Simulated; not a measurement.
# SiC (singlet): wB97M-V, B2PLYP over a scan of the distance Si1–C2, 6-31G

How well do these functionals follow the top wave-function level for SiC (singlet) over a scan of the distance Si1–C2?

Computed with an electronic-structure code, Gaussian basis. Level: 6-31G, all electrons in the functionals, frozen cores in the correlation of double hybrids and RPA.

Plan: wB97M-V, B2PLYP, at 1.319 Å; 1.478 Å; 1.636 Å; 1.836 Å; 1.972 Å; 2.245 Å; 2.646 Å; 2.980 Å; 3.610 Å; 4.438 Å; 5.643 Å.

30 further runs of the same task are left out: 3 for a known fault of the program, 21 that didn't finish, 6 set aside as unsound or not needed.

### Step 1. The system

The geometry derives from a PBE0/def2-TZVP stationary point (not a proven minimum). One bond is set to the value named and the two fragments are kept rigid.

2 atoms, charge 0, spin multiplicity 1.

Atoms are counted from 1 here; the program's logs count them from 0.

Bond lengths: Si1–C2 1.636 Å.

No dispersion term is added; wB97M-V holds VV10 nonlocal correlation.

The geometry shown and the zero of energy belong to the point 1.636 Å. The yardstick, FCI, and other wave-function levels (R restricted, U unrestricted, valence and pair active spaces) come from earlier runs.

### Step 2. wB97M-V, 1.319 Å

File in.yaml:

```yaml
crystal:
  periodic: [false, false, false]
  atoms:
    - {symbol: Si, position_ang: [0.000000, 0.000000, 0.000000]}
    - {symbol: C, position_ang: [0.000000, 0.000000, 1.319000]}
basis:
  gaussian: {orbitals: 6-31G}
magnetization: {spin_polarized: true, initial_magnetization: 0}
hamiltonian: {xc: {name: wB97M-V}}
output: {orbitals: {seedname: orbitals}}
```

Started as:

```console
$ dft run in.yaml --threads 1 --pin off --events-out ev --progress --plain --max-ram 2393MiB
```

What it wrote (excerpt; [...] marks lines left out):

```text
Functional definition: wB97M-V
  name "wB97M-V"
  cite "Mardirossian & Head-Gordon, J. Chem. Phys. 144, 214110 (2016) doi:10.1063/1.4952647"
  cite "Becke, J. Chem. Phys. 107, 8554 (1997) doi:10.1063/1.475007"
  cite "Vydrov & Van Voorhis, J. Chem. Phys. 133, 244103 (2010) doi:10.1063/1.3521275"
  # Of w^i u^j: cxij and so on, Table III.
[...]
  gx(w, u) = 1 - cx + cx01*u + cx10*w
  gss(w, u) = css00 + css04*u^4 + css10*w + css20*w^2 + css43*w^4*u^3
  gos(w, u) = cos00 + cos10*w + (cos20 + cos21*u)*w^2 + (cos60 + cos61*u)*w^6
[...]
      + integral(e_c_pw_mod_opposite_spin*gos(b97_w_opposite, b97_u_opposite)) + vv10(b, c)
270 factors; integrals over basis functions are off by at most 5.5e-5 eV
103 factors; integrals over basis functions are off by at most 3.4e-6 eV
[...]
mean field -8900.79985700 eV, -327.0983615660 hartree, gradient 1.3e-5 eV, S^2 0.250056; 4 other end points of the search recorded, 0 dependent functions left out
reference -8900.79988539 eV, -327.0983626093 hartree; 10, 10 occupied and 12, 12 virtual orbitals, 270 factors
Total energy: -8900.79988539 eV, -327.0983626093 hartree
```

Run time: 3.9 s. Hardware: 1 thread of Arm Neoverse V2, shared host.

From the report: ⟨S²⟩ of the determinant 0.250 (pure singlet: 0.00).

### Step 3. wB97M-V, 1.478 Å

in.yaml: that of step 2 with these lines changed.

```diff
@@ -4,3 +4,3 @@
     - {symbol: Si, position_ang: [0.000000, 0.000000, 0.000000]}
-    - {symbol: C, position_ang: [0.000000, 0.000000, 1.319000]}
+    - {symbol: C, position_ang: [0.000000, 0.000000, 1.478000]}
 basis:
```

Launched as before.

What it wrote (excerpt; [...] marks lines left out):

```text
Functional definition: wB97M-V
  name "wB97M-V"
  cite "Mardirossian & Head-Gordon, J. Chem. Phys. 144, 214110 (2016) doi:10.1063/1.4952647"
  cite "Becke, J. Chem. Phys. 107, 8554 (1997) doi:10.1063/1.475007"
  cite "Vydrov & Van Voorhis, J. Chem. Phys. 133, 244103 (2010) doi:10.1063/1.3521275"
  # Of w^i u^j: cxij and so on, Table III.
[...]
  gx(w, u) = 1 - cx + cx01*u + cx10*w
  gss(w, u) = css00 + css04*u^4 + css10*w + css20*w^2 + css43*w^4*u^3
  gos(w, u) = cos00 + cos10*w + (cos20 + cos21*u)*w^2 + (cos60 + cos61*u)*w^6
[...]
      + integral(e_c_pw_mod_opposite_spin*gos(b97_w_opposite, b97_u_opposite)) + vv10(b, c)
267 factors; integrals over basis functions are off by at most 7.9e-5 eV
103 factors; integrals over basis functions are off by at most 3.9e-6 eV
[...]
mean field -8904.09206718 eV, -327.2193480586 hartree, gradient 2.7e-6 eV, S^2 0.734671; 12 other end points of the search recorded, 0 dependent functions left out
reference -8904.09209498 eV, -327.2193490802 hartree; 10, 10 occupied and 12, 12 virtual orbitals, 267 factors
Total energy: -8904.09209498 eV, -327.2193490802 hartree
```

Run time: 8 s. Hardware: 1 thread of Arm Neoverse V2, shared host.

From the report: ⟨S²⟩ of the determinant 0.735 (pure singlet: 0.00). The determinant is far from a pure spin state, so its energy mixes those of several spin states (harmless only where they are near-degenerate, as at dissociation).

### Step 4. wB97M-V, 1.636 Å

in.yaml: that of step 3 with these lines changed.

```diff
@@ -4,3 +4,3 @@
     - {symbol: Si, position_ang: [0.000000, 0.000000, 0.000000]}
-    - {symbol: C, position_ang: [0.000000, 0.000000, 1.478000]}
+    - {symbol: C, position_ang: [0.000000, 0.000000, 1.635786]}
 basis:
```

The command is unchanged.

What it wrote (excerpt; [...] marks lines left out):

```text
Functional definition: wB97M-V
  name "wB97M-V"
  cite "Mardirossian & Head-Gordon, J. Chem. Phys. 144, 214110 (2016) doi:10.1063/1.4952647"
  cite "Becke, J. Chem. Phys. 107, 8554 (1997) doi:10.1063/1.475007"
  cite "Vydrov & Van Voorhis, J. Chem. Phys. 133, 244103 (2010) doi:10.1063/1.3521275"
  # Of w^i u^j: cxij and so on, Table III.
[...]
  gx(w, u) = 1 - cx + cx01*u + cx10*w
  gss(w, u) = css00 + css04*u^4 + css10*w + css20*w^2 + css43*w^4*u^3
  gos(w, u) = cos00 + cos10*w + (cos20 + cos21*u)*w^2 + (cos60 + cos61*u)*w^6
[...]
      + integral(e_c_pw_mod_opposite_spin*gos(b97_w_opposite, b97_u_opposite)) + vv10(b, c)
267 factors; integrals over basis functions are off by at most 8.5e-5 eV
103 factors; integrals over basis functions are off by at most 4.2e-6 eV
[...]
mean field -8905.36334223 eV, -327.2660665549 hartree, gradient 6.6e-6 eV, S^2 0.992616; 9 other end points of the search recorded, 0 dependent functions left out
reference -8905.36336975 eV, -327.2660675663 hartree; 10, 10 occupied and 12, 12 virtual orbitals, 267 factors
Total energy: -8905.36336975 eV, -327.2660675663 hartree
```

It took 6.5 s on 1 thread of Arm Neoverse V2, shared host.

From the report: ⟨S²⟩ of the determinant 0.993 (pure singlet: 0.00). The determinant is far from a pure spin state, so its energy mixes those of several spin states (harmless only where they are near-degenerate, as at dissociation).

### Step 5. wB97M-V, 1.836 Å

in.yaml: that of step 4 with these lines changed.

```diff
@@ -4,3 +4,3 @@
     - {symbol: Si, position_ang: [0.000000, 0.000000, 0.000000]}
-    - {symbol: C, position_ang: [0.000000, 0.000000, 1.635786]}
+    - {symbol: C, position_ang: [0.000000, 0.000000, 1.836000]}
 basis:
```

Same command.

What it wrote (excerpt; [...] marks lines left out):

```text
Functional definition: wB97M-V
  name "wB97M-V"
  cite "Mardirossian & Head-Gordon, J. Chem. Phys. 144, 214110 (2016) doi:10.1063/1.4952647"
  cite "Becke, J. Chem. Phys. 107, 8554 (1997) doi:10.1063/1.475007"
  cite "Vydrov & Van Voorhis, J. Chem. Phys. 133, 244103 (2010) doi:10.1063/1.3521275"
  # Of w^i u^j: cxij and so on, Table III.
[...]
  gx(w, u) = 1 - cx + cx01*u + cx10*w
  gss(w, u) = css00 + css04*u^4 + css10*w + css20*w^2 + css43*w^4*u^3
  gos(w, u) = cos00 + cos10*w + (cos20 + cos21*u)*w^2 + (cos60 + cos61*u)*w^6
[...]
      + integral(e_c_pw_mod_opposite_spin*gos(b97_w_opposite, b97_u_opposite)) + vv10(b, c)
267 factors; integrals over basis functions are off by at most 1.1e-4 eV
103 factors; integrals over basis functions are off by at most 4.6e-6 eV
[...]
mean field -8905.54473086 eV, -327.2727324641 hartree, gradient 4.2e-6 eV, S^2 1.007044; 9 other end points of the search recorded, 0 dependent functions left out
reference -8905.54475845 eV, -327.2727334781 hartree; 10, 10 occupied and 12, 12 virtual orbitals, 267 factors
Total energy: -8905.54475845 eV, -327.2727334781 hartree
```

Run time: 9.5 s. Hardware: 1 thread of Arm Neoverse V2, shared host.

From the report: ⟨S²⟩ of the determinant 1.007 (pure singlet: 0.00). The determinant is far from a pure spin state, so its energy mixes those of several spin states (harmless only where they are near-degenerate, as at dissociation).

From 1.636 Å: -4.2 kcal/mol.

### Step 6. wB97M-V, 1.972 Å

File in.yaml:

```yaml
crystal:
  periodic: [false, false, false]
  atoms:
    - {symbol: Si, position_ang: [0.000000, 0.000000, 0.000000]}
    - {symbol: C, position_ang: [0.000000, 0.000000, 1.972000]}
basis:
  gaussian: {orbitals: 6-31G}
magnetization: {spin_polarized: true, initial_magnetization: 0}
hamiltonian: {xc: {name: wB97M-V}}
output: {forces: true, orbitals: {seedname: orbitals}}
```

Same command.

What it wrote (excerpt; [...] marks lines left out):

```text
Functional definition: wB97M-V
  name "wB97M-V"
  cite "Mardirossian & Head-Gordon, J. Chem. Phys. 144, 214110 (2016) doi:10.1063/1.4952647"
  cite "Becke, J. Chem. Phys. 107, 8554 (1997) doi:10.1063/1.475007"
  cite "Vydrov & Van Voorhis, J. Chem. Phys. 133, 244103 (2010) doi:10.1063/1.3521275"
  # Of w^i u^j: cxij and so on, Table III.
[...]
  gx(w, u) = 1 - cx + cx01*u + cx10*w
  gss(w, u) = css00 + css04*u^4 + css10*w + css20*w^2 + css43*w^4*u^3
  gos(w, u) = cos00 + cos10*w + (cos20 + cos21*u)*w^2 + (cos60 + cos61*u)*w^6
[...]
      + integral(e_c_pw_mod_opposite_spin*gos(b97_w_opposite, b97_u_opposite)) + vv10(b, c)
267 factors; integrals over basis functions are off by at most 1.2e-4 eV
103 factors; integrals over basis functions are off by at most 4.2e-6 eV
[...]
mean field -8905.31701156 eV, -327.2643639343 hartree, gradient 2.8e-6 eV, S^2 1.000000; 8 other end points of the search recorded, 0 dependent functions left out
[...]
reference -8905.31703898 eV, -327.2643649418 hartree; 10, 10 occupied and 12, 12 virtual orbitals, 267 factors
Total energy: -8905.31703898 eV, -327.2643649418 hartree
Atom 0 at     0.000000     0.000000     0.000000 Å, force     0.000000    -0.000000     1.788312 eV/Å
Atom 1 at     0.000000     0.000000     1.972000 Å, force    -0.000000     0.000000    -1.788312 eV/Å
Dipole moment:     0.000000     0.000000    -0.375723 e Å
```

Wall time 12 s (1 thread of Arm Neoverse V2, shared host).

From the report: ⟨S²⟩ of the determinant 1.000 (pure singlet: 0.00). The determinant is far from a pure spin state, so its energy mixes those of several spin states (harmless only where they are near-degenerate, as at dissociation).

From 1.636 Å: +1.1 kcal/mol.

### Step 7. wB97M-V, 2.245 Å

File in.yaml:

```yaml
crystal:
  periodic: [false, false, false]
  atoms:
    - {symbol: Si, position_ang: [0.000000, 0.000000, 0.000000]}
    - {symbol: C, position_ang: [0.000000, 0.000000, 2.245000]}
basis:
  gaussian: {orbitals: 6-31G}
magnetization: {spin_polarized: true, initial_magnetization: 0}
hamiltonian: {xc: {name: wB97M-V}}
output: {orbitals: {seedname: orbitals}}
```

The command is unchanged.

What it wrote (excerpt; [...] marks lines left out):

```text
Functional definition: wB97M-V
  name "wB97M-V"
  cite "Mardirossian & Head-Gordon, J. Chem. Phys. 144, 214110 (2016) doi:10.1063/1.4952647"
  cite "Becke, J. Chem. Phys. 107, 8554 (1997) doi:10.1063/1.475007"
  cite "Vydrov & Van Voorhis, J. Chem. Phys. 133, 244103 (2010) doi:10.1063/1.3521275"
  # Of w^i u^j: cxij and so on, Table III.
[...]
  gx(w, u) = 1 - cx + cx01*u + cx10*w
  gss(w, u) = css00 + css04*u^4 + css10*w + css20*w^2 + css43*w^4*u^3
  gos(w, u) = cos00 + cos10*w + (cos20 + cos21*u)*w^2 + (cos60 + cos61*u)*w^6
[...]
      + integral(e_c_pw_mod_opposite_spin*gos(b97_w_opposite, b97_u_opposite)) + vv10(b, c)
267 factors; integrals over basis functions are off by at most 1.3e-4 eV
103 factors; integrals over basis functions are off by at most 4.9e-6 eV
[...]
mean field -8904.50491079 eV, -327.2345197814 hartree, gradient 4.1e-6 eV, S^2 1.005045; 11 other end points of the search recorded, 0 dependent functions left out
reference -8904.50493785 eV, -327.2345207757 hartree; 10, 10 occupied and 12, 12 virtual orbitals, 267 factors
Total energy: -8904.50493785 eV, -327.2345207757 hartree
```

It took 12 s on 1 thread of Arm Neoverse V2, shared host.

From the report: ⟨S²⟩ of the determinant 1.005 (pure singlet: 0.00). The determinant is far from a pure spin state, so its energy mixes those of several spin states (harmless only where they are near-degenerate, as at dissociation).

From 1.636 Å: +19.8 kcal/mol.

### Step 8. wB97M-V, 2.646 Å

in.yaml: that of step 7 with these lines changed.

```diff
@@ -4,3 +4,3 @@
     - {symbol: Si, position_ang: [0.000000, 0.000000, 0.000000]}
-    - {symbol: C, position_ang: [0.000000, 0.000000, 2.245000]}
+    - {symbol: C, position_ang: [0.000000, 0.000000, 2.646000]}
 basis:
```

The command is unchanged.

What it wrote (excerpt; [...] marks lines left out):

```text
Functional definition: wB97M-V
  name "wB97M-V"
  cite "Mardirossian & Head-Gordon, J. Chem. Phys. 144, 214110 (2016) doi:10.1063/1.4952647"
  cite "Becke, J. Chem. Phys. 107, 8554 (1997) doi:10.1063/1.475007"
  cite "Vydrov & Van Voorhis, J. Chem. Phys. 133, 244103 (2010) doi:10.1063/1.3521275"
  # Of w^i u^j: cxij and so on, Table III.
[...]
  gx(w, u) = 1 - cx + cx01*u + cx10*w
  gss(w, u) = css00 + css04*u^4 + css10*w + css20*w^2 + css43*w^4*u^3
  gos(w, u) = cos00 + cos10*w + (cos20 + cos21*u)*w^2 + (cos60 + cos61*u)*w^6
[...]
      + integral(e_c_pw_mod_opposite_spin*gos(b97_w_opposite, b97_u_opposite)) + vv10(b, c)
267 factors; integrals over basis functions are off by at most 1.4e-4 eV
103 factors; integrals over basis functions are off by at most 4.2e-6 eV
[...]
mean field -8903.43239726 eV, -327.1951056360 hartree, gradient 3.1e-6 eV, S^2 1.201013; 12 other end points of the search recorded, 0 dependent functions left out
reference -8903.43242378 eV, -327.1951066108 hartree; 10, 10 occupied and 12, 12 virtual orbitals, 267 factors
Total energy: -8903.43242378 eV, -327.1951066108 hartree
```

Run time: 15 s. Hardware: 1 thread of Arm Neoverse V2, shared host.

From the report: ⟨S²⟩ of the determinant 1.201 (pure singlet: 0.00). The determinant is far from a pure spin state, so its energy mixes those of several spin states (harmless only where they are near-degenerate, as at dissociation).

From 1.636 Å: +44.5 kcal/mol.

### Step 9. wB97M-V, 2.980 Å

File in.yaml:

```yaml
crystal:
  periodic: [false, false, false]
  atoms:
    - {symbol: Si, position_ang: [0.000000, 0.000000, 0.000000]}
    - {symbol: C, position_ang: [0.000000, 0.000000, 2.980000]}
basis:
  gaussian: {orbitals: 6-31G}
magnetization: {spin_polarized: true, initial_magnetization: 0}
hamiltonian: {xc: {name: wB97M-V}}
output: {forces: true, orbitals: {seedname: orbitals}}
```

Same command.

What it wrote (excerpt; [...] marks lines left out):

```text
Functional definition: wB97M-V
  name "wB97M-V"
  cite "Mardirossian & Head-Gordon, J. Chem. Phys. 144, 214110 (2016) doi:10.1063/1.4952647"
  cite "Becke, J. Chem. Phys. 107, 8554 (1997) doi:10.1063/1.475007"
  cite "Vydrov & Van Voorhis, J. Chem. Phys. 133, 244103 (2010) doi:10.1063/1.3521275"
  # Of w^i u^j: cxij and so on, Table III.
[...]
  gx(w, u) = 1 - cx + cx01*u + cx10*w
  gss(w, u) = css00 + css04*u^4 + css10*w + css20*w^2 + css43*w^4*u^3
  gos(w, u) = cos00 + cos10*w + (cos20 + cos21*u)*w^2 + (cos60 + cos61*u)*w^6
[...]
      + integral(e_c_pw_mod_opposite_spin*gos(b97_w_opposite, b97_u_opposite)) + vv10(b, c)
267 factors; integrals over basis functions are off by at most 1.3e-4 eV
103 factors; integrals over basis functions are off by at most 3.2e-6 eV
[...]
mean field -8902.97014216 eV, -327.1781180745 hartree, gradient 2.6e-8 eV, S^2 1.579148; 12 other end points of the search recorded, 0 dependent functions left out
[...]
reference -8902.97016939 eV, -327.1781190753 hartree; 10, 10 occupied and 12, 12 virtual orbitals, 267 factors
Total energy: -8902.97016939 eV, -327.1781190753 hartree
Atom 0 at     0.000000     0.000000     0.000000 Å, force     0.000000     0.000000     0.904445 eV/Å
Atom 1 at     0.000000     0.000000     2.980000 Å, force    -0.000000    -0.000000    -0.904445 eV/Å
Dipole moment:     0.000000    -0.000000    -0.111331 e Å
```

Run time: 17 s. Hardware: 1 thread of Arm Neoverse V2, shared host.

From the report: ⟨S²⟩ of the determinant 1.579 (pure singlet: 0.00). The determinant is far from a pure spin state, so its energy mixes those of several spin states (harmless only where they are near-degenerate, as at dissociation).

From 1.636 Å: +55.2 kcal/mol.

### Step 10. wB97M-V, 3.610 Å

File in.yaml:

```yaml
crystal:
  periodic: [false, false, false]
  atoms:
    - {symbol: Si, position_ang: [0.000000, 0.000000, 0.000000]}
    - {symbol: C, position_ang: [0.000000, 0.000000, 3.610000]}
basis:
  gaussian: {orbitals: 6-31G}
magnetization: {spin_polarized: true, initial_magnetization: 0}
hamiltonian: {xc: {name: wB97M-V}}
output: {orbitals: {seedname: orbitals}}
```

Launched as before.

What it wrote (excerpt; [...] marks lines left out):

```text
Functional definition: wB97M-V
  name "wB97M-V"
  cite "Mardirossian & Head-Gordon, J. Chem. Phys. 144, 214110 (2016) doi:10.1063/1.4952647"
  cite "Becke, J. Chem. Phys. 107, 8554 (1997) doi:10.1063/1.475007"
  cite "Vydrov & Van Voorhis, J. Chem. Phys. 133, 244103 (2010) doi:10.1063/1.3521275"
  # Of w^i u^j: cxij and so on, Table III.
[...]
  gx(w, u) = 1 - cx + cx01*u + cx10*w
  gss(w, u) = css00 + css04*u^4 + css10*w + css20*w^2 + css43*w^4*u^3
  gos(w, u) = cos00 + cos10*w + (cos20 + cos21*u)*w^2 + (cos60 + cos61*u)*w^6
[...]
      + integral(e_c_pw_mod_opposite_spin*gos(b97_w_opposite, b97_u_opposite)) + vv10(b, c)
267 factors; integrals over basis functions are off by at most 1.5e-4 eV
103 factors; integrals over basis functions are off by at most 3.2e-6 eV
[...]
mean field -8902.66893225 eV, -327.1670488143 hartree, gradient 5.8e-6 eV, S^2 1.901274; 15 other end points of the search recorded, 0 dependent functions left out
reference -8902.66896066 eV, -327.1670498585 hartree; 10, 10 occupied and 12, 12 virtual orbitals, 267 factors
Total energy: -8902.66896066 eV, -327.1670498585 hartree
```

Run time: 34 s. Hardware: 1 thread of Arm Neoverse V2, shared host.

From the report: ⟨S²⟩ of the determinant 1.901 (pure singlet: 0.00). The determinant is far from a pure spin state, so its energy mixes those of several spin states (harmless only where they are near-degenerate, as at dissociation).

From 1.636 Å: +62.1 kcal/mol.

### Step 11. wB97M-V, 4.438 Å

File in.yaml:

```yaml
crystal:
  periodic: [false, false, false]
  atoms:
    - {symbol: Si, position_ang: [0.000000, 0.000000, 0.000000]}
    - {symbol: C, position_ang: [0.000000, 0.000000, 4.438000]}
basis:
  gaussian: {orbitals: 6-31G}
magnetization: {spin_polarized: true, initial_magnetization: 0}
hamiltonian: {xc: {name: wB97M-V}}
output: {forces: true, orbitals: {seedname: orbitals}}
```

Launched as before.

What it wrote (excerpt; [...] marks lines left out):

```text
Functional definition: wB97M-V
  name "wB97M-V"
  cite "Mardirossian & Head-Gordon, J. Chem. Phys. 144, 214110 (2016) doi:10.1063/1.4952647"
  cite "Becke, J. Chem. Phys. 107, 8554 (1997) doi:10.1063/1.475007"
  cite "Vydrov & Van Voorhis, J. Chem. Phys. 133, 244103 (2010) doi:10.1063/1.3521275"
  # Of w^i u^j: cxij and so on, Table III.
[...]
  gx(w, u) = 1 - cx + cx01*u + cx10*w
  gss(w, u) = css00 + css04*u^4 + css10*w + css20*w^2 + css43*w^4*u^3
  gos(w, u) = cos00 + cos10*w + (cos20 + cos21*u)*w^2 + (cos60 + cos61*u)*w^6
[...]
      + integral(e_c_pw_mod_opposite_spin*gos(b97_w_opposite, b97_u_opposite)) + vv10(b, c)
267 factors; integrals over basis functions are off by at most 2.4e-4 eV
103 factors; integrals over basis functions are off by at most 4.5e-6 eV
[...]
mean field -8902.56584236 eV, -327.1632603310 hartree, gradient 3.5e-9 eV, S^2 1.997053; 16 other end points of the search recorded, 0 dependent functions left out
[...]
reference -8902.56587221 eV, -327.1632614279 hartree; 10, 10 occupied and 12, 12 virtual orbitals, 267 factors
Total energy: -8902.56587221 eV, -327.1632614279 hartree
Atom 0 at     0.000000     0.000000     0.000000 Å, force     0.000000    -0.000000     0.060503 eV/Å
Atom 1 at     0.000000     0.000000     4.438000 Å, force     0.000000     0.000000    -0.060503 eV/Å
Dipole moment:    -0.000000    -0.000976     0.021317 e Å
```

Run time: 73 s. Hardware: 1 thread of Arm Neoverse V2, shared host.

From the report: ⟨S²⟩ of the determinant 1.997 (pure singlet: 0.00). The determinant is far from a pure spin state, so its energy mixes those of several spin states (harmless only where they are near-degenerate, as at dissociation).

From 1.636 Å: +64.5 kcal/mol.

### Step 12. wB97M-V, 5.643 Å

File in.yaml:

```yaml
crystal:
  periodic: [false, false, false]
  atoms:
    - {symbol: Si, position_ang: [0.000000, 0.000000, 0.000000]}
    - {symbol: C, position_ang: [0.000000, 0.000000, 5.643000]}
basis:
  gaussian: {orbitals: 6-31G}
magnetization: {spin_polarized: true, initial_magnetization: 0}
hamiltonian: {xc: {name: wB97M-V}}
output: {orbitals: {seedname: orbitals}}
```

Launched as before.

What it wrote (excerpt; [...] marks lines left out):

```text
Functional definition: wB97M-V
  name "wB97M-V"
  cite "Mardirossian & Head-Gordon, J. Chem. Phys. 144, 214110 (2016) doi:10.1063/1.4952647"
  cite "Becke, J. Chem. Phys. 107, 8554 (1997) doi:10.1063/1.475007"
  cite "Vydrov & Van Voorhis, J. Chem. Phys. 133, 244103 (2010) doi:10.1063/1.3521275"
  # Of w^i u^j: cxij and so on, Table III.
[...]
  gx(w, u) = 1 - cx + cx01*u + cx10*w
  gss(w, u) = css00 + css04*u^4 + css10*w + css20*w^2 + css43*w^4*u^3
  gos(w, u) = cos00 + cos10*w + (cos20 + cos21*u)*w^2 + (cos60 + cos61*u)*w^6
[...]
      + integral(e_c_pw_mod_opposite_spin*gos(b97_w_opposite, b97_u_opposite)) + vv10(b, c)
267 factors; integrals over basis functions are off by at most 1.4e-4 eV
103 factors; integrals over basis functions are off by at most 3.6e-6 eV
[...]
mean field -8902.53086501 eV, -327.1619749369 hartree, gradient 8.6e-6 eV, S^2 2.000849; 14 other end points of the search recorded, 0 dependent functions left out
reference -8902.53089708 eV, -327.1619761157 hartree; 10, 10 occupied and 12, 12 virtual orbitals, 267 factors
Total energy: -8902.53089708 eV, -327.1619761157 hartree
```

It took 2 min on 1 thread of Arm Neoverse V2, shared host.

From the report: ⟨S²⟩ of the determinant 2.001 (pure singlet: 0.00). The determinant is far from a pure spin state, so its energy mixes those of several spin states (harmless only where they are near-degenerate, as at dissociation).

From 1.636 Å: +65.3 kcal/mol.

[end of part 1 of 2]
